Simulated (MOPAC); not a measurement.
Input for MOPAC: PM3 on NH, 2S+1 = 3, a spin state set in the input, which need not be the lowest, a point of a bond scan (R = 1.101 Å).

```
PM3 1SCF PRECISE CHARGE=0 UHF MS=1 THREADS=1
HN

H      0.00000000 1     0.00000000 1     0.00000000 1
N      0.00000000 1     0.00000000 1     1.10068800 1
```

Program output:

```
*******************************************************************************
 **                                                                           **
 **                              MOPAC v23.2.5                                **
 **                                                                           **
 *******************************************************************************
 ** MOPAC's Digital Object Identifier: https://doi.org/10.5281/zenodo.6511958 **
 **                                                                           **
 ** Please cite the open-source release paper for use of this MOPAC version:  **
 ** J. E. Moussa and J. J. P. Stewart (2026)                                  **
 ** MOPAC: An open-source semiempirical molecular orbital program             **
 ** J. Open Source Softw., 11(119), 8025, https://doi.org/10.21105/joss.08025 **
 *******************************************************************************

                              PM3 CALCULATION RESULTS

 *******************************************************************************
 *  PM3        - The PM3 Hamiltonian to be used
 *  UHF        - UNRESTRICTED HARTREE-FOCK CALCULATION
 *
 *
 *
 *                 CHARGE ON SYSTEM = 0
 *
 *
 *
 *  MS=        - IN MECI, MAGNETIC COMPONENT OF SPIN =  1.0
 *  PRECISE    - TIGHTER CRITERIA TO BE USED
 *  1SCF       - DO 1 SCF AND THEN STOP
 *  THREADS=1  - MULTI-THREADING NOT USED
 *  T=         - A TIME OF 172800.0 SECONDS REQUESTED
 *  DUMP=N     - RESTART FILE WRITTEN EVERY 7200.0 SECONDS REQUESTED
 *******************************************************************************
PM3 1SCF PRECISE CHARGE=0 UHF MS=1 THREADS=1
 HN

   ATOM   CHEMICAL          X               Y               Z
  NUMBER   SYMBOL      (ANGSTROMS)     (ANGSTROMS)     (ANGSTROMS)

     1       H          0.00000000  *   0.00000000  *   0.00000000  *
     2       N          0.00000000  *   0.00000000  *   1.10068800  *



          CARTESIAN COORDINATES

    NO.       ATOM           X           Y           Z

     1         H          0.0000      0.0000      0.0000
     2         N          0.0000      0.0000      1.1007

  H: (PM3): J. J. P. STEWART, J. COMP. CHEM. 10, 209 (1989).
  N: (PM3): J. J. P. STEWART, J. COMP. CHEM. 10, 209 (1989).

           Empirical Formula: H N  =     2 atoms



      MOLECULAR POINT GROUP   :   C*v


          UHF CALCULATION, NO. OF ALPHA ELECTRONS =    4
                           NO. OF BETA  ELECTRONS =    2

 -------------------------------------------------------------------------------
 PM3 1SCF PRECISE CHARGE=0 UHF MS=1 THREADS=1
 HN



     1SCF WAS SPECIFIED, SO BFGS WAS NOT USED
     SCF FIELD WAS ACHIEVED


                              PM3 CALCULATION
                                                       MOPAC v23.2.5 Linux




          FINAL HEAT OF FORMATION =         79.91509 KCAL/MOL =     334.36472 KJ/MOL


          COSMO AREA              =         44.58 SQUARE ANGSTROMS
          COSMO VOLUME            =         27.67 CUBIC ANGSTROMS

          IONIZATION POTENTIAL    =         11.805444 EV
          ALPHA SOMO LUMO (EV)    =        -12.308  2.859
          BETA  SOMO LUMO (EV)    =        -11.805 -0.041
          NO. OF ALPHA ELECTRONS  =          4
          NO. OF BETA  ELECTRONS  =          2
          MOLECULAR WEIGHT        =         15.0146         POINT GROUP:  C*v

          MOLECULAR DIMENSIONS (Angstroms)

            Atom       Atom       Distance
            N     2    H     1     1.10069
            N     2    H     1     0.00000
            H     1    N     2     0.00000


          SCF CALCULATIONS        =          1





   ATOM   CHEMICAL          X               Y               Z
  NUMBER   SYMBOL      (ANGSTROMS)     (ANGSTROMS)     (ANGSTROMS)

     1       H          0.00000000  *   0.00000000  *   0.00000000  *
     2       N          0.00000000  *   0.00000000  *   1.10068800  *

                             CARTESIAN COORDINATES

   1    H        0.000000000     0.000000000     0.000000000
   2    N        0.000000000     0.000000000     1.100688000


           Empirical Formula: H N  =     2 atoms



      MOLECULAR POINT GROUP   :   C*v


          ALPHA EIGENVALUES
 -22.88879 -13.06168 -12.30848 -12.30848   2.85946


           BETA EIGENVALUES
 -21.46585 -11.80544  -0.04078  -0.04078   3.27994


              NET ATOMIC CHARGES AND DIPOLE CONTRIBUTIONS

  ATOM NO.   TYPE          CHARGE      No. of ELECS.   s-Pop       p-Pop
    1          H           0.074933        0.9251     0.92507
    2          N          -0.074933        5.0749     1.83318     3.24175
 DIPOLE           X         Y         Z       TOTAL
 POINT-CHG.     0.000     0.000    -0.396     0.396
 HYBRID        -0.000     0.000    -1.189     1.189
 SUM           -0.000     0.000    -1.585     1.585


          ATOMIC ORBITAL ELECTRON POPULATIONS

     Atom    s        px        py        pz
    1  H   0.92507
    2  N   1.83318   1.00000   1.00000   1.24175


                    (SZ)    =    1.000000
                    (S**2)  =    2.004218


          ATOMIC ORBITAL SPIN POPULATIONS

    Atom   Total    s     px     py     pz
         Atomic
    1  H -0.0647 -0.065
    2  N  2.0647  0.013  1.000  1.000  0.052

 **********************
 *                    *
 * JOB ENDED NORMALLY *
 *                    *
 **********************




 == MOPAC DONE ==
```

The run finished.

Cost: around 0.04 core-seconds (rough).
